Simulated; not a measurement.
# SiPO+ (quintet): one geometry, many settings

What do other methods and options give for SiPO+ (quintet) at this geometry, and how long do they take?

Computed with an electronic-structure code, Gaussian basis. Level: the settings change from run to run.

35 further runs of the same task are left out: 11 for a known fault of the program, 11 that didn't finish, 13 set aside as unsound or not needed. Runs told in other sessions of the task aren't counted.

**1. What is computed**

The geometry is a PBE0/def2-TZVP stationary point (not a proven minimum) of the parent state, kept for this charge and spin.

3 atoms, charge 1, spin multiplicity 5.

Atoms are counted from 1 here; the program's logs count them from 0.

Bond lengths: O1–P2 1.484 Å, P2–Si3 2.271 Å. Angles: O1–P2–Si3 116.0°.

**2. MRCISD+Q(relaxed)(6,7)/6-31G**

File in.yaml:

```yaml
crystal:
  periodic: [false, false, false]
  atoms:
    - {symbol: O, position_ang: [0.000000, -0.621986, 1.603231]}
    - {symbol: P, position_ang: [0.000000, 0.473546, 0.601473]}
    - {symbol: Si, position_ang: [0.000000, -0.167920, -1.576637]}
basis:
  gaussian: {orbitals: 6-31G}
total_charge: 1
magnetization: {spin_polarized: false, initial_magnetization: 4}
correlation: {method: fic_mrcisd_q_relaxed, electrons: outside_noble_gas, active_space: {window: {electrons: 6, orbitals: 7}}}
```

On the command line:

```
$ dft run in.yaml --threads 1 --pin off --events-out ev --progress --plain --max-ram 2393MiB
```

Output (excerpt; [...] marks lines left out):

```text
Functional definition: HF
  name "HF"
  cite "Fock, Z. Phys. 61, 126 (1930) doi:10.1007/BF01340294"
  parent pbe
[...]
355 factors; integrals over basis functions are off by at most 1.1e-4 eV
[...]
mean field -19154.69112713 eV, -703.9219154059 hartree, gradient 8.0e-6 eV, S^2 6.000000; 19 other end points of the search recorded, 0 dependent functions left out
reference -19154.69112713 eV, -703.9219154059 hartree; 20, 16 occupied and 15, 19 virtual orbitals, 355 factors
state -19155.75653907 eV, -703.9610685726 hartree
contracted CI cycle   1: correlation 0.00000000 eV, 0.0000000000 hartree, residual 1.74e1 eV
contracted CI cycle   2: correlation -3.78470048 eV, -0.1390851771 hartree, residual 3.57e0 eV
contracted CI cycle   3: correlation -4.08743071 eV, -0.1502103081 hartree, residual 2.02e0 eV
contracted CI cycle   4: correlation -4.19206682 eV, -0.1540556143 hartree, residual 1.17e0 eV
contracted CI cycle   5: correlation -4.23360737 eV, -0.1555822013 hartree, residual 8.12e-1 eV
contracted CI cycle   6: correlation -4.25197145 eV, -0.1562570688 hartree, residual 4.48e-1 eV
contracted CI cycle   7: correlation -4.25734381 eV, -0.1564544993 hartree, residual 2.35e-1 eV
contracted CI cycle   8: correlation -4.25910913 eV, -0.1565193734 hartree, residual 1.35e-1 eV
contracted CI cycle   9: correlation -4.25960074 eV, -0.1565374401 hartree, residual 8.01e-2 eV
contracted CI cycle  10: correlation -4.25978705 eV, -0.1565442867 hartree, residual 4.43e-2 eV
contracted CI cycle  11: correlation -4.25984073 eV, -0.1565462593 hartree, residual 2.41e-2 eV
contracted CI cycle  12: correlation -4.25985704 eV, -0.1565468588 hartree, residual 1.30e-2 eV
contracted CI cycle  13: correlation -4.25986158 eV, -0.1565470257 hartree, residual 6.58e-3 eV
contracted CI cycle  14: correlation -4.25986275 eV, -0.1565470688 hartree, residual 3.21e-3 eV
contracted CI cycle  15: correlation -4.25986302 eV, -0.1565470786 hartree, residual 1.41e-3 eV
state -19155.75653907 eV, -703.9610685726 hartree; corrected -19160.48161112 eV, -704.1347117678 hartree
Total energy: -19160.48161112 eV, -704.1347117678 hartree
```

It took 4.9 s on 1 thread of Arm Neoverse V1, shared host.

From the report: 72 determinants; active occupations 1.92, 1.04, 1.00, 0.99, 0.95, 0.06, 0.04.

**3. NEVPT2(14,9)/def2-SVP**

File in.yaml:

```yaml
crystal:
  periodic: [false, false, false]
  atoms:
    - {symbol: O, position_ang: [0.000000, -0.621986, 1.603231]}
    - {symbol: P, position_ang: [0.000000, 0.473546, 0.601473]}
    - {symbol: Si, position_ang: [0.000000, -0.167920, -1.576637]}
basis:
  gaussian: {orbitals: def2-SVP, fitting: {mean_field: def2-universal-jkfit}}
total_charge: 1
magnetization: {spin_polarized: false, initial_magnetization: 4}
hamiltonian: {pseudopotentials: {relativity: none}}
correlation: {method: sc_nevpt2, electrons: outside_noble_gas, active_space: {window: {electrons: 14, orbitals: 9}, states: [{multiplicity: 5, weights: [1, 1, 0.5]}]}}
scf: {lower_state_search: full}
```

Same command.

Output (excerpt; [...] marks lines left out):

```text
Functional definition: HF
  name "HF"
  cite "Fock, Z. Phys. 61, 126 (1930) doi:10.1007/BF01340294"
  parent pbe
[...]
333 factors; integrals over basis functions are off by at most 9.4e-2 eV
[...]
mean field -19151.54030488 eV, -703.8061248239 hartree, gradient 1.6e-6 eV, S^2 6.000000; 20 other end points of the search recorded, 0 dependent functions left out
reference -19151.54030488 eV, -703.8061248239 hartree; 20, 16 occupied and 30, 34 virtual orbitals, 333 factors
state -19151.27591098 eV, -703.7964085276 hartree
state -19151.15413455 eV, -703.7919333262 hartree
state -19150.66943858 eV, -703.7741210779 hartree
state -19151.27591098 eV, -703.7964085276 hartree; corrected -19158.18580187 eV, -704.0503423340 hartree
state -19151.15413455 eV, -703.7919333262 hartree; corrected -19157.80833018 eV, -704.0364705053 hartree
state -19150.66943858 eV, -703.7741210779 hartree; corrected -19158.06116070 eV, -704.0457618555 hartree
Total energy: -19158.00988496 eV, -704.0438775068 hartree
```

It took 9 s on 1 thread of Arm Neoverse V1, shared host.

From the report: 70 determinants; active occupations (of the averaged states) 2.00, 2.00, 1.99, 1.81, 1.59, 1.58, 1.02, 1.02, 1.00.

**4. CCSDT(Q)/6-31G**

File in.yaml:

```yaml
crystal:
  periodic: [false, false, false]
  atoms:
    - {symbol: O, position_ang: [0.000000, -0.621986, 1.603231]}
    - {symbol: P, position_ang: [0.000000, 0.473546, 0.601473]}
    - {symbol: Si, position_ang: [0.000000, -0.167920, -1.576637]}
basis:
  gaussian: {orbitals: 6-31G}
total_charge: 1
magnetization: {spin_polarized: false, initial_magnetization: 4}
hamiltonian: {xc: {name: B3LYP}}
correlation: {method: ccsdt_q, electrons: valence}
```

Same command.

Output (excerpt; [...] marks lines left out):

```text
Functional definition: B3LYP
  name "B3LYP"
  cite "Stephens, Devlin, Chabalowski & Frisch, J. Phys. Chem. 98, 11623 (1994) doi:10.1021/j100096a001"
  cite "Becke, Phys. Rev. A 38, 3098 (1988) doi:10.1103/PhysRevA.38.3098"
  cite "Lee, Yang & Parr, Phys. Rev. B 37, 785 (1988) doi:10.1103/PhysRevB.37.785"
  cite "Vosko, Wilk & Nusair, Can. J. Phys. 58, 1200 (1980) doi:10.1139/p80-159"
[...]
675 factors; integrals over basis functions are off by at most 4.7e-8 eV
[...]
mean field -19196.14692532 eV, -705.4453878896 hartree, gradient 3.0e-6 eV, S^2 6.000000; 4 other end points of the search recorded, 0 dependent functions left out
[...]
11 core orbitals not correlated: weight in the atoms' cores, before any rotation towards them, 1.000 or more for the frozen orbitals, at most 0.000 for the correlated occupied ones
reference -19153.66423286 eV, -703.8841777376 hartree; 9, 5 occupied and 15, 19 virtual orbitals, 675 factors
second order -6.74427881 eV of doubles, -0.55511560 eV of singles
cycle   1  -5.91079845 eV  change     1.3e0 eV  update   2.0e-1
[...]
cycle  27  -7.03851667 eV  change   -2.3e-7 eV  update   1.4e-6
perturbative correction -0.07611916 eV, -0.0027973275 hartree
WARN: these amplitudes may be one of several solutions (largest doubles amplitude 0.12, level shift 0.13 eV)
Total energy: -19160.77886868 eV, -704.1456357817 hartree
```

Run time: 16 s. Hardware: 1 thread of Arm Neoverse V1, shared host.

From the report: correlation -7.1146 eV; T1 0.045; largest double amplitude 0.12. The orbitals are Kohn-Sham ones, so correlation energy and T1 don't compare with those on Hartree-Fock orbitals. The report flags that the cluster equations may have other roots.

**5. MP2 on ROHF/STO-3G**

Edit in.yaml of step 4 so:

```diff
@@ -7,6 +7,5 @@
 basis:
-  gaussian: {orbitals: 6-31G}
+  gaussian: {orbitals: STO-3G}
 total_charge: 1
 magnetization: {spin_polarized: false, initial_magnetization: 4}
-hamiltonian: {xc: {name: B3LYP}}
-correlation: {method: ccsdt_q, electrons: valence}
+correlation: {method: mp2, electrons: outside_noble_gas}
```

The command is unchanged.

Output (excerpt; [...] marks lines left out):

```text
Functional definition: HF
  name "HF"
  cite "Fock, Z. Phys. 61, 126 (1930) doi:10.1007/BF01340294"
  parent pbe
[...]
261 factors; integrals over basis functions are off by at most 1.2e-5 eV
[...]
mean field -18939.25315170 eV, -696.0047158383 hartree, gradient 2.8e-6 eV, S^2 6.000000; 19 other end points of the search recorded, 0 dependent functions left out
[...]
11 core orbitals not correlated: weight in the atoms' cores, before any rotation towards them, 1.000 or more for the frozen orbitals, at most 0.000 for the correlated occupied ones
reference -18939.25315170 eV, -696.0047158383 hartree; 9, 5 occupied and 3, 7 virtual orbitals, 261 factors
second order -1.40364342 eV of doubles, -0.04723327 eV of singles
Total energy: -18940.70402840 eV, -696.0580345733 hartree
```

It took 2.2 s on 1 thread of Arm Neoverse V1, shared host.

**6. MP2 on ROHF/6-31G***

Edit in.yaml of step 5 so:

```diff
@@ -7,3 +7,3 @@
 basis:
-  gaussian: {orbitals: STO-3G}
+  gaussian: {orbitals: "6-31G*", fitting: {mean_field: def2-universal-jkfit}}
 total_charge: 1
@@ -11 +11,2 @@
 correlation: {method: mp2, electrons: outside_noble_gas}
+scf: {lower_state_search: full}
```

The command is unchanged.

Output (excerpt; [...] marks lines left out):

```text
Functional definition: HF
  name "HF"
  cite "Fock, Z. Phys. 61, 126 (1930) doi:10.1007/BF01340294"
  parent pbe
[...]
333 factors; integrals over basis functions are off by at most 3.8e-2 eV
[...]
mean field -19157.93486501 eV, -704.0411205745 hartree, gradient 2.4e-6 eV, S^2 6.000000; 22 other end points of the search recorded, 0 dependent functions left out
[...]
11 core orbitals not correlated: weight in the atoms' cores, before any rotation towards them, 1.000 or more for the frozen orbitals, at most 0.000 for the correlated occupied ones
reference -19157.93486501 eV, -704.0411205745 hartree; 9, 5 occupied and 33, 37 virtual orbitals, 333 factors
second order -7.68168486 eV of doubles, -0.13793958 eV of singles
Total energy: -19165.75448945 eV, -704.3284864722 hartree
```

Run time: 13 s. Hardware: 1 thread of Arm Neoverse V1, shared host.

**7. CCSD(T) on ROHF/cc-pVDZ**

File in.yaml:

```yaml
crystal:
  periodic: [false, false, false]
  atoms:
    - {symbol: O, position_ang: [0.000000, -0.621986, 1.603231]}
    - {symbol: P, position_ang: [0.000000, 0.473546, 0.601473]}
    - {symbol: Si, position_ang: [0.000000, -0.167920, -1.576637]}
basis:
  gaussian: {orbitals: cc-pVDZ}
total_charge: 1
magnetization: {spin_polarized: false, initial_magnetization: 4}
correlation: {method: ccsd_t, electrons: all}
scf: {omitted_lower_state_checks: [cluster_reference]}
```

Same command.

Output (excerpt; [...] marks lines left out):

```text
Functional definition: HF
  name "HF"
  cite "Fock, Z. Phys. 61, 126 (1930) doi:10.1007/BF01340294"
  parent pbe
[...]
505 factors; integrals over basis functions are off by at most 8.7e-4 eV
[...]
mean field -19158.89909833 eV, -704.0765554953 hartree, gradient 6.2e-6 eV, S^2 6.000000; 17 other end points of the search recorded, 0 dependent functions left out
reference -19158.89909833 eV, -704.0765554953 hartree; 20, 16 occupied and 30, 34 virtual orbitals, 505 factors
second order -8.39493590 eV of doubles, -0.13940614 eV of singles
cycle   1  -8.88921335 eV  change   -3.5e-1 eV  update   1.3e-1
[...]
cycle  16  -9.70042215 eV  change   -1.6e-6 eV  update   3.3e-5
perturbative correction -0.45145906 eV, -0.0165908145 hartree
Total energy: -19169.05097954 eV, -704.4496302486 hartree
Checks for a lower state left out: cluster_reference
```

Wall time 12 s (1 thread of Arm Neoverse V1, shared host).

From the report: correlation -10.1519 eV; T1 0.050; largest double amplitude 0.09.

**8. NEVPT4(SD)(8,6)/STO-3G**

File in.yaml:

```yaml
crystal:
  periodic: [false, false, false]
  atoms:
    - {symbol: O, position_ang: [0.000000, -0.621986, 1.603231]}
    - {symbol: P, position_ang: [0.000000, 0.473546, 0.601473]}
    - {symbol: Si, position_ang: [0.000000, -0.167920, -1.576637]}
basis:
  gaussian: {orbitals: STO-3G}
total_charge: 1
magnetization: {spin_polarized: false, initial_magnetization: 4}
correlation: {method: fic_nevpt4_sd, electrons: outside_noble_gas, active_space: {window: {electrons: 8, orbitals: 6}, states: [{multiplicity: 5, weights: [0.5, 1, 1]}]}}
scf: {lower_state_search: light}
```

Same command.

Output (excerpt; [...] marks lines left out):

```text
Functional definition: HF
  name "HF"
  cite "Fock, Z. Phys. 61, 126 (1930) doi:10.1007/BF01340294"
  parent pbe
[...]
397 factors; integrals over basis functions are off by at most 3.4e-8 eV
[...]
mean field -18939.25329556 eV, -696.0047211248 hartree, gradient 3.1e-6 eV, S^2 6.000000; 19 other end points of the search recorded, 0 dependent functions left out
reference -18939.25329556 eV, -696.0047211248 hartree; 20, 16 occupied and 3, 7 virtual orbitals, 397 factors
state -18939.22593160 eV, -696.0037155179 hartree
state -18939.21688529 eV, -696.0033830720 hartree
state -18937.93274834 eV, -695.9561919095 hartree
state -18939.22593160 eV, -696.0037155179 hartree; corrected -18941.32354964 eV, -696.0808015589 hartree
state -18939.21688529 eV, -696.0033830720 hartree; corrected -18941.22060705 eV, -696.0770184885 hartree
state -18937.93274834 eV, -695.9561919095 hartree; corrected -18940.67123776 eV, -696.0568295397 hartree
Total energy: -18941.02144785 eV, -696.0696995231 hartree
```

Wall time 2.6 s (1 thread of Arm Neoverse V1, shared host).

From the report: 8 determinants; active occupations (of the averaged states) 1.79, 1.60, 1.59, 1.01, 1.01, 1.00.

**9. MRCISD+Q(relaxed)(10,8)/6-31G**

File in.yaml:

```yaml
crystal:
  periodic: [false, false, false]
  atoms:
    - {symbol: O, position_ang: [0.000000, -0.621986, 1.603231]}
    - {symbol: P, position_ang: [0.000000, 0.473546, 0.601473]}
    - {symbol: Si, position_ang: [0.000000, -0.167920, -1.576637]}
basis:
  gaussian: {orbitals: 6-31G}
total_charge: 1
magnetization: {spin_polarized: false, initial_magnetization: 4}
correlation: {method: fic_mrcisd_q_relaxed, electrons: valence, active_space: {window: {electrons: 10, orbitals: 8}}}
scf: {lower_state_search: full}
```

Launched as before.

Output (excerpt; [...] marks lines left out):

```text
Functional definition: HF
  name "HF"
  cite "Fock, Z. Phys. 61, 126 (1930) doi:10.1007/BF01340294"
  parent pbe
[...]
355 factors; integrals over basis functions are off by at most 1.1e-4 eV
[...]
mean field -19154.69112713 eV, -703.9219154059 hartree, gradient 8.0e-6 eV, S^2 6.000000; 25 other end points of the search recorded, 0 dependent functions left out
reference -19154.69112713 eV, -703.9219154059 hartree; 20, 16 occupied and 15, 19 virtual orbitals, 355 factors
state -19156.21163669 eV, -703.9777931017 hartree
contracted CI cycle   1: correlation 0.00000000 eV, 0.0000000000 hartree, residual 1.75e1 eV
contracted CI cycle   2: correlation -3.85688006 eV, -0.1417377279 hartree, residual 3.80e0 eV
contracted CI cycle   3: correlation -4.10567791 eV, -0.1508808804 hartree, residual 2.05e0 eV
[...]
contracted CI cycle   7: correlation -4.19124753 eV, -0.1540255057 hartree, residual 1.28e-1 eV
contracted CI cycle   8: correlation -4.19166890 eV, -0.1540409908 hartree, residual 6.83e-2 eV
contracted CI cycle   9: correlation -4.19180711 eV, -0.1540460698 hartree, residual 4.13e-2 eV
contracted CI cycle  10: correlation -4.19184978 eV, -0.1540476382 hartree, residual 2.41e-2 eV
contracted CI cycle  11: correlation -4.19186484 eV, -0.1540481914 hartree, residual 1.39e-2 eV
contracted CI cycle  12: correlation -4.19186881 eV, -0.1540483373 hartree, residual 7.72e-3 eV
contracted CI cycle  13: correlation -4.19187026 eV, -0.1540483909 hartree, residual 3.56e-3 eV
contracted CI cycle  14: correlation -4.19187060 eV, -0.1540484032 hartree, residual 1.76e-3 eV
contracted CI cycle  15: correlation -4.19187067 eV, -0.1540484057 hartree, residual 8.33e-4 eV
state -19156.21163669 eV, -703.9777931017 hartree; corrected -19160.76107109 eV, -704.1449817322 hartree
Total energy: -19160.76107109 eV, -704.1449817322 hartree
```

It took 7 s on 1 thread of Arm Neoverse V1, shared host.

From the report: 218 determinants; active occupations 1.99, 1.93, 1.90, 1.06, 1.01, 1.00, 0.99, 0.12.

**10. CCSD(T) on UHF/6-31++G****

File in.yaml:

```yaml
crystal:
  periodic: [false, false, false]
  atoms:
    - {symbol: O, position_ang: [0.000000, -0.621986, 1.603231]}
    - {symbol: P, position_ang: [0.000000, 0.473546, 0.601473]}
    - {symbol: Si, position_ang: [0.000000, -0.167920, -1.576637]}
basis:
  gaussian: {orbitals: "6-31++G**"}
total_charge: 1
magnetization: {spin_polarized: true, initial_magnetization: 4}
correlation: {method: ccsd_t, electrons: outside_noble_gas}
```

Launched as before.

Output (excerpt; [...] marks lines left out):

```text
Functional definition: HF
  name "HF"
  cite "Fock, Z. Phys. 61, 126 (1930) doi:10.1007/BF01340294"
  parent pbe
[...]
550 factors; integrals over basis functions are off by at most 7.4e-4 eV
[...]
mean field -19158.27993588 eV, -704.0538016951 hartree, gradient 1.3e-6 eV, S^2 6.045612; 20 other end points of the search recorded, 0 dependent functions left out
determinant -19158.27993588 eV, -704.0538016951 hartree, with singles and doubles -19167.10001837 eV, -704.3779337480 hartree
determinant -19158.05097441 eV, -704.0453875162 hartree, with singles and doubles -19166.12305451 eV, -704.3420309885 hartree
determinant -19157.39712250 eV, -704.0213589019 hartree, with singles and doubles -19165.23572266 eV, -704.3094221445 hartree
determinant -19157.32376270 eV, -704.0186629788 hartree, with singles and doubles -19165.24194577 eV, -704.3096508394 hartree
determinant -19155.37367983 eV, -703.9469987551 hartree, with singles and doubles -19163.08794482 eV, -704.2304927648 hartree
determinant -19155.14474966 eV, -703.9385857265 hartree, with singles and doubles -19162.65713234 eV, -704.2146606978 hartree
determinant -19155.10117312 eV, -703.9369843184 hartree, with singles and doubles -19164.27463593 eV, -704.2741028587 hartree
11 core orbitals not correlated: weight in the atoms' cores, before any rotation towards them, 1.000 or more for the frozen orbitals, at most 0.000 for the correlated occupied ones
reference -19158.27993588 eV, -704.0538016951 hartree; 9, 5 occupied and 45, 49 virtual orbitals, 550 factors
second order -7.80338193 eV of doubles, -0.00000000 eV of singles
cycle   1  -8.82162391 eV  change   -1.4e-1 eV  update   2.5e-2
[...]
cycle  15  -8.88063742 eV  change   -9.6e-6 eV  update   5.1e-6
perturbative correction -0.41913724 eV, -0.0154030095 hartree
Total energy: -19167.57971055 eV, -704.3955621104 hartree
```

Run time: 39 s. Hardware: 1 thread of Arm Neoverse V1, shared host.

From the report: ⟨S²⟩ of the determinant 6.046 (pure quintet: 6.00); correlation -9.2998 eV; T1 0.062; largest double amplitude 0.09.

**11. All runs side by side**

 † marks a result that the program doubts.

| level | correlated | functions | energy (eV) | time |
| --- | --- | --- | --- | --- |
| MRCISD+Q(relaxed)(6,7)/6-31G | outside noble gas | 35 | -19160.4816 | 4.9 s |
| NEVPT2(14,9)/def2-SVP (mean of several states) | outside noble gas | 50 | -19158.0099 | 9 s |
| CCSDT(Q)/6-31G (on B3LYP orbitals) † | valence | 35 | -19160.7789 | 16 s |
| MP2 on ROHF/STO-3G | outside noble gas | 23 | -18940.7040 | 2.2 s |
| MP2 on ROHF/6-31G* | outside noble gas | 53 | -19165.7545 | 13 s |
| CCSD(T) on ROHF/cc-pVDZ | all | 50 | -19169.0510 | 12 s |
| NEVPT4(SD)(8,6)/STO-3G (mean of several states) | outside noble gas | 23 | -18941.0214 | 2.6 s |
| MRCISD+Q(relaxed)(10,8)/6-31G | valence | 35 | -19160.7611 | 7 s |
| CCSD(T) on UHF/6-31++G** | outside noble gas | 65 | -19167.5797 | 39 s |

**12. Outcome**

| quantity | value |
| --- | --- |
| runs | 9 |
| quickest | MP2 on ROHF/STO-3G, 2.2 s |
| slowest | CCSD(T) on UHF/6-31++G**, 39 s |

Total energies in different bases, with other cores or another treatment of relativity can't be set against each other. CCSD(T) on UHF/6-31++G** took 18 times as long as MP2 on ROHF/STO-3G; the jobs differ in more than the method.
